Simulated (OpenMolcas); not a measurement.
# SiS (SMILES [Si-]#[S+]) at O3LYP/ANO-R3 (sfX2C)

What is the energy change on altering one bond length of SiS at O3LYP/ANO-R3 (sfX2C)? 

Program for the calculation: OpenMolcas 26.06.

11 further runs of the same task are left out: 11 set aside as unsound or not needed.

**Experimental background.**

From NIST CCCBDB, for the gas: dipole moment 1.73 D.

How close the calculation comes is told below.

## 1. The structure to begin with

SiS: 2 atoms, total charge 0, spin state singlet. As SMILES, `[Si-]#[S+]`. The bond length is the measured one.

Bond lengths: Si1–S2 1.929 Å.

## 2. The energy at O3LYP/ANO-R3 (sfX2C)

Contents of input.xyz:

```xyz
2

Si     0.000000     0.000000     0.000000
S      0.000000     0.000000     1.929321
```

Contents of job.inp:

```
&GATEWAY
Coord=input.xyz
Basis=ANO-R3
Group=NoSym
&SEWARD
&SCF
KSDFT=O3LYP
Thresholds=1e-06 0.001 0.001 0.01
PrOrbitals=1 1
```

On the command line:

```bash
$ export MOLCAS_MEM=1860
$ pymolcas job.inp > job.log
```

What it wrote:

```text
--- Start Module: gateway ---
[...]
--- Stop Module: gateway /rc=_RC_ALL_IS_WELL_ ---
--- Start Module: seward ---
[...]
      Basis functions          135
--- Stop Module: seward /rc=_RC_ALL_IS_WELL_ ---
[...]
--- Start Module: scf ---
[...]
       Convergence after  10 Iterations
[...]
::    Total KS-DFT energy                            -689.4135863636
[...]
      Total spin, S                                     0.0000000000
[...]
      Total electronic charge=   30.000000
      Total            charge=   -0.000000
[...]
      Dipole Moment (debye):
      Origin of the operator (angstrom)=    0.0000    0.0000    1.0289
                   X= -4.6232E-13               Y= -2.8435E-13               Z= -1.6511E+00           Total=  1.6511E+00
      Quadrupole Moment (debye*angstrom):
[...]
--- Stop Module: scf /rc=_RC_ALL_IS_WELL_ ---
[...]
```

It took 20 s on 1 thread of Arm Neoverse V1, shared host; peak memory 1 GiB.

## 3. The distorted shape, same level

Contents of input.xyz:

```xyz
2

Si     0.000000     0.000000    -1.929279
S      0.000000     0.000000     1.929321
```

Contents of job.input:

```
* SSi Kohn-Sham DFT

&GATEWAY
 Coord=input.xyz
 Basis=ANO-R3
 Group=NoSym

&SEWARD

&SCF
 KSDFT=O3LYP
 Thresholds=1e-06 0.001 0.001 0.01
 PrOrbitals=1 1
```

On the command line:

```bash
$ export MOLCAS_MEM=1860
$ pymolcas job.input > job.log
```

What it wrote:

```text
--- Start Module: gateway ---
[...]
--- Stop Module: gateway /rc=_RC_ALL_IS_WELL_ ---
--- Start Module: seward ---
[...]
      Basis functions          135
--- Stop Module: seward /rc=_RC_ALL_IS_WELL_ ---
[...]
--- Start Module: scf ---
[...]
       Convergence after  19 Iterations
[...]
::    Total KS-DFT energy                            -689.1540480137
[...]
      Total spin, S                                     0.0000000000
[...]
      Total electronic charge=   30.000000
      Total            charge=   -0.000000
[...]
      Dipole Moment (debye):
      Origin of the operator (angstrom)=    0.0000    0.0000    0.1286
                   X=  6.9148E-14               Y=  1.4925E-13               Z= -6.1084E+00           Total=  6.1084E+00
      Quadrupole Moment (debye*angstrom):
[...]
--- Stop Module: scf /rc=_RC_ALL_IS_WELL_ ---
[...]
```

It took 26 s on 1 thread of Arm Neoverse V1, shared host; peak memory 1 GiB.

## 4. Outcome

At O3LYP/ANO-R3 (sfX2C):

```
                                                          quantity          value
                                         first shape: total energy  -689.41359 Eh
                                        first shape: dipole moment         1.65 D
                                          first shape: HOMO energy       -7.38 eV
                                          first shape: LUMO energy       -2.64 eV
                                        first shape: HOMO–LUMO gap        4.74 eV
                                     distorted shape: total energy  -689.15405 Eh
                                    distorted shape: dipole moment         6.11 D
                                      distorted shape: HOMO energy       -5.61 eV
                                      distorted shape: LUMO energy       -4.95 eV
                                    distorted shape: HOMO–LUMO gap        0.66 eV
energy change with the Si1–S2 bond stretched from 1.929 to 3.859 Å       7.062 eV
```

**Reading.** One bond (distorted shape) is far stretched, which a spin-restricted single reference describes badly; a broken-symmetry solution may lie lower. With the Si1–S2 bond stretched from 1.929 to 3.859 Å the energy rises by 7.06 eV (163 kcal/mol). The first shape isn't relaxed at this level, so the change isn't measured from a minimum. A restricted reference can't describe the breaking bond well at this length. The measured dipole moment is 1.73 D (NIST CCCBDB); the computed value is 0.08 D (5 %) too low.
